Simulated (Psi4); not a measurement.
**SiO (SMILES O=[Si]) at PBE/cc-pVTZ-DK (sfX2C, sweep point 2)**

What is the vertical ionisation energy of SiO at PBE/cc-pVTZ-DK (sfX2C, sweep point 2)? The job is set up through a Python script.

The calculation is run with Psi4 1.11.

**Experimental background.**

The adiabatic ionisation energy of gaseous SiO is estimated as $11.59 \pm 0.01$ eV from 1+1 REMPI of a laser-ablated plume in a Paul trap, allowing for a lowering of the threshold by the trap field of at most about 17 meV [1]. An earlier photoelectron value, quoted in the same work, is $11.61 \pm 0.01$ eV [1]. The two agree within their uncertainties, though the photoelectron value is reported to disagree with an earlier fit to a Rydberg series [1].

The $A\,^1\Pi \leftarrow X\,^1\Sigma^+$ absorption of SiO in solid neon is a vibrational progression that starts at about 235 nm at 6 K [2] and extends to shorter wavelengths. A very weak progression from laser-vaporised $\mathrm{Mg_2SiO_4}$, also in neon, originates at 234 nm at 6.3 K [3]. In the gas, REMPI places the (5,0) band at 213.977 nm and the (6,0) band at 210.47 nm [1]. These are origins and single vibronic bands, not vertical excitation energies.

The Si–O stretching fundamental in solid neon lies at 1228 $\mathrm{cm^{-1}}$ at 6.3 K [3]; a second study, at 6.5 K, finds 1228.5 $\mathrm{cm^{-1}}$ in one experiment and 1228.0 $\mathrm{cm^{-1}}$ in the others [4]. Anharmonicity puts the harmonic wavenumber of the free molecule roughly 12 $\mathrm{cm^{-1}}$ above its fundamental.

Sources

[1] "IP determination and 1+1 REMPI spectrum of SiO at 210-220 nm with implications for SiO$^{+}$ ion trap loading" (2017, arXiv:1710.08905)
[2] "Formation of silicon oxide grains at low temperature" (2013, arXiv:1312.5517)
[3] "Cold condensation of dust in the ISM" (2015, arXiv:1502.00388)
[4] "Separate silicate and carbonaceous solids formed from mixed atomic and molecular species diffusing in neon ice" (2020, arXiv:2002.10728)

This is context; the session makes no direct comparison.

## 1. The system as given

The species is SiO (2 atoms), meant as a singlet with charge 0. SMILES: `O=[Si]`. The shape is that of a PBE0-D4/def2-TZVP optimisation.

Bond lengths: O1–Si2 1.509 Å.

## 2. The energy at PBE/cc-pVTZ-DK (sfX2C, sweep point 2)

The input, run.py:

```python
import psi4

psi4.set_memory('1600 MB')
psi4.set_num_threads(1)
psi4.set_output_file('osi.out', False)

geom = psi4.geometry("""
O     -0.640700     0.231500    -0.324000
Si     0.640700    -0.231500     0.324000
units angstrom
symmetry c1
""")

psi4.set_options({
    'reference': 'rks',
    'puream': True,
    'scf_type': 'pk',
    'dft_radial_points': 99,
    'dft_spherical_points': 590,
    'relativistic': 'x2c',
})

E = psi4.energy('pbe/cc-pVTZ-DK')
print(f'total energy {E:.8f} hartree = {E * 27.211386:.5f} eV')
```

The run is started by

```
$ python run.py
```

osi.out:

```text
[...]
  Running in c1 symmetry.
[...]
  Nuclear repulsion =   39.283332351226669
[...]
  Multiplicity = 1
[...]
  Nalpha       = 11
  Nbeta        = 11
[...]
    Number of basis functions: 64
[...]
    WARNING: The X2C and Dirac Hamiltonians have substatially different eigenvalues!
             This is probably caused by the recontraction of the basis set.
[...]
   @RKS iter   1:  -364.83405287330277   -1.13711e-01   1.52380e-02 ADIIS/DIIS
[...]
   @RKS iter   9:  -365.20317849779411   -6.36930e-08   3.51090e-07 DIIS
[...]
    Orbital Energies [Eh]
    ---------------------
    Doubly Occupied:
       1A    -65.608806     2A    -18.754752     3A     -5.110680
       4A     -3.499520     5A     -3.499520     6A     -3.491389
       7A     -0.861233     8A     -0.391640     9A     -0.295012
      10A     -0.295012    11A     -0.270327
[...]
  @RKS Final Energy:  -365.20317849779411
   => Energetics <=
    Nuclear Repulsion Energy =             39.2833323512266688
    One-Electron Energy =                -583.9991259058068636
    Two-Electron Energy =                 208.8111765560896913
    DFT Exchange-Correlation Energy =     -29.2985614993036094
    Empirical Dispersion Energy =           0.0000000000000000
    VV10 Nonlocal Energy =                  0.0000000000000000
    Total Energy =                       -365.2031784977941129
[...]
 Multipole Moments:
 ------------------------------------------------------------------------------------
     Multipole            Electronic (a.u.)      Nuclear  (a.u.)        Total (a.u.)
 ------------------------------------------------------------------------------------
 L = 1.  Multiply by 2.5417464519 to convert [e a0] to [Debye]
 Dipole X            :          0.0000000            0.0000000            0.0000000
 Dipole Y            :         -0.0000000            0.0000000           -0.0000000
 Dipole Z            :          1.0323293            0.0073522            1.0396815
 Magnitude           :                                                    1.0396815
[...]
```

On the terminal:

```text
total energy -365.20317850 hartree = -9937.68466 eV
```

It took 6.3 s on 1 thread of AMD EPYC 7B13 (Zen 3), shared host; peak memory 0.64 GiB.

## 3. The doublet cation, same level

The input, run.py:

```python
import psi4

psi4.set_memory('1600 MB')
psi4.set_num_threads(1)
psi4.core.set_output_file('output.dat', False)

geom = psi4.geometry("""
1 2
O     -0.640700     0.231500    -0.324000
Si     0.640700    -0.231500     0.324000
symmetry c1
""")

psi4.set_options({
    'basis': 'cc-pVTZ-DK',
    'reference': 'uks',
    'puream': True,
    'scf_type': 'pk',
    'dft_radial_points': 99,
    'dft_spherical_points': 590,
    'maxiter': 150,
    'relativistic': 'x2c',
})

energy_value = psi4.energy("pbe")
print(f'total energy {energy_value:.8f} hartree = {energy_value * 27.211386:.5f} eV')
```

The run is started by

```
$ python run.py
```

output.dat:

```text
[...]
  Running in c1 symmetry.
[...]
  Nuclear repulsion =   39.283332351226669
[...]
  Multiplicity = 2
[...]
  Nalpha       = 11
  Nbeta        = 10
[...]
    Number of basis functions: 64
[...]
    WARNING: The X2C and Dirac Hamiltonians have substatially different eigenvalues!
             This is probably caused by the recontraction of the basis set.
[...]
   @UKS iter   1:  -364.40966073727083    3.10681e-01   1.44309e-02 ADIIS/DIIS
[...]
   @UKS iter  10:  -364.78978022242524   -6.70579e-08   7.57433e-07 DIIS
[...]
   @S^2 Observed:                7.545515025E-01
[...]
    Orbital Energies [Eh]
    ---------------------
    Alpha Occupied:
       1A    -65.991718     2A    -19.109427     3A     -5.484244
       4A     -3.871678     5A     -3.871678     6A     -3.870158
       7A     -1.202453     8A     -0.733441     9A     -0.616694
      10A     -0.608260    11A     -0.608260
    Alpha Virtual:
      12A     -0.397504    13A     -0.397504    14A     -0.266563
      15A     -0.087592    16A     -0.087592    17A     -0.087574
      18A     -0.017468    19A     -0.017468    20A     -0.009587
      21A     -0.009587    22A     -0.008750    23A      0.195425
      24A      0.329520    25A      0.398498    26A      0.398498
[...]
  @UKS Final Energy:  -364.78978022242524
   => Energetics <=
    Nuclear Repulsion Energy =             39.2833323512266688
    One-Electron Energy =                -576.3418003294516438
    Two-Electron Energy =                 201.2588011189465078
    DFT Exchange-Correlation Energy =     -28.9901133631468113
    Empirical Dispersion Energy =           0.0000000000000000
    VV10 Nonlocal Energy =                  0.0000000000000000
    Total Energy =                       -364.7897802224252359
[...]
 Multipole Moments:
 ------------------------------------------------------------------------------------
     Multipole            Electronic (a.u.)      Nuclear  (a.u.)        Total (a.u.)
 ------------------------------------------------------------------------------------
 L = 1.  Multiply by 2.5417464519 to convert [e a0] to [Debye]
 Dipole X            :          0.0000000            0.0000000            0.0000000
 Dipole Y            :          0.0000000            0.0000000            0.0000000
 Dipole Z            :          1.6668196            0.0073522            1.6741718
 Magnitude           :                                                    1.6741718
[...]
```

On the terminal:

```text
total energy -364.78978022 hartree = -9926.43552 eV
```

Wall time 8.1 s (1 thread of AMD EPYC 7B13 (Zen 3), shared host); peak memory 0.64 GiB.

## 4. Results

Level: PBE/cc-pVTZ-DK (sfX2C, sweep point 2).

```
                                          quantity          value
                         singlet SiO: total energy  -365.20318 Eh
                        singlet SiO: dipole moment         2.64 D
                          singlet SiO: HOMO energy       -7.36 eV
                          singlet SiO: LUMO energy       -2.70 eV
                        singlet SiO: HOMO–LUMO gap        4.66 eV
                      doublet cation: total energy  -364.78978 Eh
doublet cation: HOMO energy (highest over α and β)      -16.28 eV
 doublet cation: LUMO energy (lowest over α and β)      -15.16 eV
                              doublet cation: ⟨S²⟩          0.755
vertical ionisation energy (to the doublet cation)      11.249 eV
```

**Reading.** The vertical ionisation energy comes to 11.25 eV (1085 kJ/mol). −ε(HOMO) before ionisation, 7.36 eV, is 3.89 eV below this ionisation energy.
